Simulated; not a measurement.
# SiH₄− (doublet): the correlation ladder at a displaced geometry (v2), aug-cc-pVDZ

Aim: climb from Hartree-Fock through coupled cluster for SiH₄− (doublet) at one geometry and basis, and see what each rung misses.

Method: aug-cc-pVDZ, core rule «outside noble gas», up to 5 orbitals frozen; program: unnamed code, Gaussian basis.

Plan: UHF; CCSD(T) on ROHF; CCSD(T) on UHF; BCCD(T) on ROHF; CISD; CCSDT(Q) on ROHF; CCSDT(Q) on UHF.

28 further runs of the same task are left out: 11 for a known fault of the program, 6 that didn't finish, 11 set aside as unsound or not needed.

## Step 1: The geometry

The geometry is a PBE0/def2-TZVPD stationary point (not a proven minimum) with its atoms shifted at random (size 0.100 Å).

5 atoms, charge -1, spin multiplicity 2.

Atoms are counted from 1 here; the program's logs count them from 0.

Bond lengths: Si1–H2 1.426 Å, Si1–H3 1.571 Å, Si1–H4 1.448 Å, Si1–H5 1.552 Å. Angles: H2–Si1–H3 107.8°, H2–Si1–H4 108.8°, H2–Si1–H5 121.2°, H3–Si1–H4 105.4°, H3–Si1–H5 106.5°, H4–Si1–H5 106.0°.

In the tables R marks a restricted open-shell determinant and U an unrestricted one; energies count from the table's Hartree-Fock row.

## Step 2: UHF

Contents of in.yaml:

```yaml
crystal:
  periodic: [false, false, false]
  atoms:
    - {symbol: Si, position_ang: [0.011501, 0.006071, 0.001400]}
    - {symbol: H, position_ang: [0.711300, 0.882568, 0.882449]}
    - {symbol: H, position_ang: [-0.946727, -0.884881, 0.870189]}
    - {symbol: H, position_ang: [-0.858500, 0.793466, -0.847648]}
    - {symbol: H, position_ang: [0.773455, -0.960318, -0.944009]}
basis:
  gaussian: {orbitals: aug-cc-pVDZ}
total_charge: -1
magnetization: {spin_polarized: true, initial_magnetization: 1}
hamiltonian: {xc: hf}
output: {orbitals: {seedname: orbitals}}
```

Started as:

```bash
dft run in.yaml --threads 1 --pin off --events-out ev --progress --plain --max-ram 2393MiB
```

The log of the run:

```text
Functional definition: HF
  name "HF"
  cite "Fock, Z. Phys. 61, 126 (1930) doi:10.1007/BF01340294"
  parent pbe
  exchange = exact_x
  correlation = 0
696 factors; their error is unknown
mean field evaluation 1: about -7922.0484 eV, gradient 1.1e1 eV
mean field evaluation 2: about -7923.4816 eV, gradient 2.9e0 eV
mean field evaluation 4: about -7923.6092 eV, gradient 1.9e-1 eV
mean field evaluation 8: about -7923.9067 eV, gradient 8.5e-3 eV
mean field evaluation 16: about -7923.6252 eV, gradient 1.3e0 eV
mean field evaluation 32: about -7923.8228 eV, gradient 4.5e-1 eV
mean field evaluation 64: about -7923.3381 eV, gradient 5.4e-1 eV
mean field evaluation 96: about -7923.1806 eV, gradient 2.8e0 eV
mean field evaluation 128: about -7923.9067 eV, gradient 1.9e-5 eV
mean field -7923.90668500 eV, -291.1981996570 hartree, gradient 2.6e-5 eV, S^2 0.750466; 3 other end points of the search recorded, 0 dependent functions left out
reference -7923.90668500 eV, -291.1981996570 hartree; 10, 9 occupied and 53, 54 virtual orbitals, 696 factors
Total energy: -7923.90668500 eV, -291.1981996570 hartree
```

Run time: 0.78 s. Hardware: 1 thread of Arm Neoverse V2, shared host.

From the report: ⟨S²⟩ of the determinant 0.750 (pure doublet: 0.75).

## Step 3: CCSD(T) on ROHF

in.yaml: that of step 2 with these lines changed.

```diff
@@ -11,4 +11,4 @@
 total_charge: -1
-magnetization: {spin_polarized: true, initial_magnetization: 1}
-hamiltonian: {xc: hf}
-output: {orbitals: {seedname: orbitals}}
+magnetization: {spin_polarized: false, initial_magnetization: 1}
+correlation: {method: ccsd_t, electrons: outside_noble_gas}
+output: {forces: true}
```

Same command.

The log of the run, shortened:

```text
Functional definition: HF
  name "HF"
  cite "Fock, Z. Phys. 61, 126 (1930) doi:10.1007/BF01340294"
  parent pbe
[...]
612 factors; integrals over basis functions are off by at most 6.4e-4 eV
[...]
a density is far from that of the atoms, so the factors are made again for it
618 factors; integrals over basis functions are off by at most 6.4e-4 eV
[...]
mean field -7923.90450612 eV, -291.1981195847 hartree, gradient 5.3e-6 eV, S^2 0.750000; 15 other end points of the search recorded, 0 dependent functions left out
[...]
determinant -7923.90450612 eV, -291.1981195847 hartree, with singles and doubles -7928.32083283 eV, -291.3604165977 hartree
determinant -7923.29705301 eV, -291.1757960946 hartree, with singles and doubles -7927.67507619 eV, -291.3366854789 hartree
determinant -7923.26864239 eV, -291.1747520235 hartree, with singles and doubles -7927.65491608 eV, -291.3359446084 hartree
[...]
reference -7923.90450612 eV, -291.1981195847 hartree; 5, 4 occupied and 53, 54 virtual orbitals, 618 factors
second order -3.49777849 eV of doubles, -0.00141228 eV of singles
cycle   1  -4.39054241 eV  change   -1.4e-1 eV  update   3.0e-2
[...]
cycle  17  -4.40563428 eV  change    8.4e-8 eV  update   1.8e-7
perturbative correction -0.10396375 eV, -0.0038205975 hartree
[...]
Total energy: -7928.41410416 eV, -291.3638442557 hartree
Atom 0 at     0.011501     0.006071     0.001400 Å, force    -1.111556    -2.419660    -0.335331 eV/Å
Atom 1 at     0.711300     0.882568     0.882449 Å, force     1.067511     0.709247     0.742357 eV/Å
Atom 2 at    -0.946727    -0.884881     0.870189 Å, force     0.625470     0.474908    -0.444594 eV/Å
Atom 3 at    -0.858500     0.793466    -0.847648 Å, force    -0.564639     0.632752    -0.615862 eV/Å
Atom 4 at     0.773455    -0.960318    -0.944009 Å, force    -0.016787     0.602753     0.653429 eV/Å
Dipole moment:    -0.145672    -0.124757     0.000968 e Å
```

Run time: 12 s. Hardware: 1 thread of Arm Neoverse V2, shared host; peak memory 0.3 GiB.

From the report: correlation -4.5096 eV; T1 0.024; largest double amplitude 0.02.

## Step 4: CCSD(T) on UHF

in.yaml: that of step 3 with these lines changed.

```diff
@@ -11,3 +11,3 @@
 total_charge: -1
-magnetization: {spin_polarized: false, initial_magnetization: 1}
+magnetization: {spin_polarized: true, initial_magnetization: 1}
 correlation: {method: ccsd_t, electrons: outside_noble_gas}
```

Launched as before.

The log of the run, shortened:

```text
Functional definition: HF
  name "HF"
  cite "Fock, Z. Phys. 61, 126 (1930) doi:10.1007/BF01340294"
  parent pbe
[...]
612 factors; integrals over basis functions are off by at most 6.4e-4 eV
[...]
a density is far from that of the atoms, so the factors are made again for it
618 factors; integrals over basis functions are off by at most 6.4e-4 eV
[...]
mean field -7923.90679004 eV, -291.1982035171 hartree, gradient 4.5e-6 eV, S^2 0.750466; 12 other end points of the search recorded, 0 dependent functions left out
determinant -7923.90679004 eV, -291.1982035171 hartree, with singles and doubles -7928.32165417 eV, -291.3604467813 hartree
determinant -7923.29912453 eV, -291.1758722216 hartree, with singles and doubles -7927.67534384 eV, -291.3366953149 hartree
5 core orbitals not correlated: weight in the atoms' cores, before any rotation towards them, 1.000 or more for the frozen orbitals, at most 0.000 for the correlated occupied ones
reference -7923.90679004 eV, -291.1982035171 hartree; 5, 4 occupied and 53, 54 virtual orbitals, 618 factors
second order -3.49820534 eV of doubles, -0.00000000 eV of singles
cycle   1  -4.38804755 eV  change   -1.5e-1 eV  update   3.0e-2
[...]
cycle  17  -4.40341692 eV  change    9.3e-9 eV  update   2.3e-7
perturbative correction -0.10394592 eV, -0.0038199421 hartree
[...]
Total energy: -7928.41415288 eV, -291.3638460462 hartree
Atom 0 at     0.011501     0.006071     0.001400 Å, force    -1.111551    -2.419635    -0.335332 eV/Å
Atom 1 at     0.711300     0.882568     0.882449 Å, force     1.067543     0.709301     0.742401 eV/Å
Atom 2 at    -0.946727    -0.884881     0.870189 Å, force     0.625406     0.474863    -0.444541 eV/Å
Atom 3 at    -0.858500     0.793466    -0.847648 Å, force    -0.564664     0.632776    -0.615884 eV/Å
Atom 4 at     0.773455    -0.960318    -0.944009 Å, force    -0.016734     0.602693     0.653356 eV/Å
Dipole moment:    -0.145656    -0.124758     0.000977 e Å
```

It took 12 s on 1 thread of Arm Neoverse V2, shared host; peak memory 0.3 GiB.

From the report: ⟨S²⟩ of the determinant 0.750 (pure doublet: 0.75); correlation -4.5074 eV; T1 0.023; largest double amplitude 0.02.

## Step 5: BCCD(T) on ROHF

in.yaml: that of step 4 with these lines changed.

```diff
@@ -11,4 +11,3 @@
 total_charge: -1
-magnetization: {spin_polarized: true, initial_magnetization: 1}
-correlation: {method: ccsd_t, electrons: outside_noble_gas}
-output: {forces: true}
+magnetization: {spin_polarized: false, initial_magnetization: 1}
+correlation: {method: bccd_t, electrons: outside_noble_gas}
```

The command is unchanged.

The log of the run, shortened:

```text
Functional definition: HF
  name "HF"
  cite "Fock, Z. Phys. 61, 126 (1930) doi:10.1007/BF01340294"
  parent pbe
[...]
612 factors; integrals over basis functions are off by at most 6.4e-4 eV
[...]
a density is far from that of the atoms, so the factors are made again for it
618 factors; integrals over basis functions are off by at most 6.4e-4 eV
[...]
mean field -7923.90450612 eV, -291.1981195847 hartree, gradient 5.3e-6 eV, S^2 0.750000; 15 other end points of the search recorded, 0 dependent functions left out
[...]
determinant -7923.90450612 eV, -291.1981195847 hartree, with singles and doubles -7928.32083283 eV, -291.3604165977 hartree
determinant -7923.29705301 eV, -291.1757960946 hartree, with singles and doubles -7927.67507619 eV, -291.3366854789 hartree
determinant -7923.26864239 eV, -291.1747520235 hartree, with singles and doubles -7927.65491608 eV, -291.3359446084 hartree
determinant -7922.45882101 eV, -291.1449916365 hartree, with singles and doubles -7926.84176237 eV, -291.3060617606 hartree
5 core orbitals not correlated: weight in the atoms' cores, before any rotation towards them, 1.000 or more for the frozen orbitals, at most 0.000 for the correlated occupied ones
reference -7923.90450612 eV, -291.1981195847 hartree; 5, 4 occupied and 53, 54 virtual orbitals, 618 factors
second order -3.49777849 eV of doubles, -0.00141228 eV of singles
cycle   1  -4.39217683 eV  change   -1.4e-1 eV  update   3.0e-2
[...]
cycle  12  -4.40041005 eV  change    1.5e-6 eV  update   8.3e-6
perturbative correction -0.10984599 eV, -0.0040367658 hartree
Total energy: -7928.41476217 eV, -291.3638684371 hartree
```

Wall time 7 s (1 thread of Arm Neoverse V2, shared host); peak memory 0.27 GiB.

From the report: correlation -4.5103 eV; largest double amplitude 0.02.

## Step 6: CISD

in.yaml: that of step 5 with these lines changed.

```diff
@@ -12,2 +12,2 @@
 magnetization: {spin_polarized: false, initial_magnetization: 1}
-correlation: {method: bccd_t, electrons: outside_noble_gas}
+correlation: {active_space: {ras: {orbitals: [4, 1, 53], electrons: 9, max_holes: 2, max_particles: 2}, fixed_orbitals: true}}
```

Launched as before.

The log of the run, shortened:

```text
Functional definition: HF
  name "HF"
  cite "Fock, Z. Phys. 61, 126 (1930) doi:10.1007/BF01340294"
  parent pbe
[...]
612 factors; integrals over basis functions are off by at most 6.4e-4 eV
[...]
a density is far from that of the atoms, so the factors are made again for it
618 factors; integrals over basis functions are off by at most 6.4e-4 eV
[...]
mean field -7923.90450612 eV, -291.1981195847 hartree, gradient 5.3e-6 eV, S^2 0.750000; 12 other end points of the search recorded, 0 dependent functions left out
reference -7923.90450612 eV, -291.1981195847 hartree; 10, 9 occupied and 53, 54 virtual orbitals, 618 factors
state -7928.05253136 eV, -291.3505567006 hartree
Total energy: -7928.05253136 eV, -291.3505567006 hartree
```

It took 6 s on 1 thread of Arm Neoverse V2, shared host.

From the report: 118,990 determinants.

## Step 7: CCSDT(Q) on ROHF

in.yaml: that of step 6 with these lines changed.

```diff
@@ -12,2 +12,2 @@
 magnetization: {spin_polarized: false, initial_magnetization: 1}
-correlation: {active_space: {ras: {orbitals: [4, 1, 53], electrons: 9, max_holes: 2, max_particles: 2}, fixed_orbitals: true}}
+correlation: {method: ccsdt_q, electrons: outside_noble_gas}
```

The command is unchanged.

The log of the run, shortened:

```text
Functional definition: HF
  name "HF"
  cite "Fock, Z. Phys. 61, 126 (1930) doi:10.1007/BF01340294"
  parent pbe
[...]
1081 factors; integrals over basis functions are off by at most 1.3e-7 eV
[...]
a density is far from that of the atoms, so the factors are made again for it
1117 factors; integrals over basis functions are off by at most 1.2e-7 eV
[...]
mean field -7923.90452665 eV, -291.1981203389 hartree, gradient 2.7e-6 eV, S^2 0.750000; 15 other end points of the search recorded, 0 dependent functions left out
[...]
determinant -7923.90452665 eV, -291.1981203389 hartree, with singles and doubles -7928.32084735 eV, -291.3604171312 hartree
determinant -7923.29707368 eV, -291.1757968541 hartree, with singles and doubles -7927.67509002 eV, -291.3366859871 hartree
determinant -7923.26866302 eV, -291.1747527816 hartree, with singles and doubles -7927.65491604 eV, -291.3359446071 hartree
determinant -7922.45884157 eV, -291.1449923923 hartree, with singles and doubles -7926.84177640 eV, -291.3060622763 hartree
5 core orbitals not correlated: weight in the atoms' cores, before any rotation towards them, 1.000 or more for the frozen orbitals, at most 0.000 for the correlated occupied ones
reference -7923.90452665 eV, -291.1981203389 hartree; 5, 4 occupied and 53, 54 virtual orbitals, 1117 factors
second order -3.49778753 eV of doubles, -0.00141228 eV of singles
cycle   1  -4.15562717 eV  change   -6.6e-1 eV  update   7.3e-2
[...]
cycle  18  -4.53360408 eV  change    1.2e-7 eV  update   3.8e-7
perturbative correction -0.00274234 eV, -0.0001007792 hartree
Total energy: -7928.44087307 eV, -291.3648279952 hartree
```

Wall time 2.1 min (1 thread of Arm Neoverse V2, shared host); peak memory 0.8 GiB.

From the report: correlation -4.5363 eV; T1 0.025; largest double amplitude 0.03.

## Step 8: CCSDT(Q) on UHF

in.yaml: that of step 7 with these lines changed.

```diff
@@ -11,3 +11,3 @@
 total_charge: -1
-magnetization: {spin_polarized: false, initial_magnetization: 1}
+magnetization: {spin_polarized: true, initial_magnetization: 1}
 correlation: {method: ccsdt_q, electrons: outside_noble_gas}
```

Same command.

The log of the run, shortened:

```text
Functional definition: HF
  name "HF"
  cite "Fock, Z. Phys. 61, 126 (1930) doi:10.1007/BF01340294"
  parent pbe
[...]
1081 factors; integrals over basis functions are off by at most 1.3e-7 eV
[...]
a density is far from that of the atoms, so the factors are made again for it
1117 factors; integrals over basis functions are off by at most 1.2e-7 eV
[...]
mean field -7923.90681057 eV, -291.1982042715 hartree, gradient 2.7e-6 eV, S^2 0.750466; 14 other end points of the search recorded, 0 dependent functions left out
determinant -7923.90681057 eV, -291.1982042715 hartree, with singles and doubles -7928.32166871 eV, -291.3604473156 hartree
determinant -7923.29914520 eV, -291.1758729811 hartree, with singles and doubles -7927.67535812 eV, -291.3366958397 hartree
5 core orbitals not correlated: weight in the atoms' cores, before any rotation towards them, 1.000 or more for the frozen orbitals, at most 0.000 for the correlated occupied ones
reference -7923.90681057 eV, -291.1982042715 hartree; 5, 4 occupied and 53, 54 virtual orbitals, 1117 factors
second order -3.49821439 eV of doubles, -0.00000000 eV of singles
cycle   1  -4.15423168 eV  change   -6.6e-1 eV  update   7.3e-2
[...]
cycle  18  -4.53132445 eV  change    6.9e-8 eV  update   3.8e-7
perturbative correction -0.00297497 eV, -0.0001093282 hartree
Total energy: -7928.44110999 eV, -291.3648367016 hartree
```

Run time: 2 min. Hardware: 1 thread of Arm Neoverse V2, shared host; peak memory 0.77 GiB.

From the report: ⟨S²⟩ of the determinant 0.750 (pure doublet: 0.75); correlation -4.5343 eV; T1 0.024; largest double amplitude 0.03.

## Step 9: Misses and costs

The yardstick is UCCSDT(Q), where the cluster series has nearly closed. Rows without a time come out of other runs: HF, MP2 and CCSD of CCSD(T), CCSDT of CCSDT(Q). The times of RCCSD(T), UCCSD(T) include forces.

Differences are taken before rounding.

| method | energy from the lowest RHF (kcal/mol) | from UCCSDT(Q) (kcal/mol) | time |
| --- | --- | --- | --- |
| RHF | 0.00 | +104.62 |  |
| UHF | -0.05 | +104.56 |  |
| RMP2 | -80.69 | +23.92 |  |
| UMP2 | -80.72 | +23.89 |  |
| CISD | -95.66 | +8.96 | 6 s |
| RCCSD | -101.60 | +3.02 |  |
| UCCSD | -101.60 | +3.02 |  |
| RCCSD(T) | -103.99 | +0.62 | 12 s |
| UCCSD(T) | -103.99 | +0.62 | 12 s |
| BCCD(T) | -104.01 | +0.61 | 7 s |
| RCCSDT | -104.55 | +0.07 |  |
| UCCSDT | -104.55 | +0.07 |  |
| RCCSDT(Q) | -104.61 | +0.01 | 2.1 min |
| UCCSDT(Q) | -104.62 | 0 | 2 min |

Among the levels timed on like hardware and quicker than the yardstick, those that no quicker one beats, quickest first: CISD (6 s, +8.96 kcal/mol); BCCD(T) (7 s, +0.61 kcal/mol).

## Step 10: Summary of results

| quantity | value |
| --- | --- |
| UCCSDT(Q) below the RHF energy | -4.5366 eV |
| RMP2 from UCCSDT(Q) | +23.92 kcal/mol |
| UMP2 from UCCSDT(Q) | +23.89 kcal/mol |
| RCCSD from UCCSDT(Q) | +3.02 kcal/mol |
| RCCSD(T) from UCCSDT(Q) | +0.62 kcal/mol |
| UCCSD(T) from UCCSDT(Q) | +0.62 kcal/mol |
| RCCSDT(Q) from UCCSDT(Q) | +0.01 kcal/mol |
| levels within 1 kcal/mol (43 meV) | RCCSD(T), UCCSD(T), BCCD(T), RCCSDT, UCCSDT, RCCSDT(Q) |
| T1 diagnostic | 0.024 |

In words: RCCSD(T) misses by +0.62 kcal/mol, 0.6 % of the correlation energy. These misses are within one basis, not against nature; the frozen cores of restricted and unrestricted runs differ, which can shift their rows. The highest orbital lies above zero: the basis alone holds the extra electron.

For cost: BCCD(T) gets within 0.61 kcal/mol in 7 s, where UCCSDT(Q) took 2 min; the quickest level in the cost chart, CISD, takes 6 s and misses by 8.96 kcal/mol.
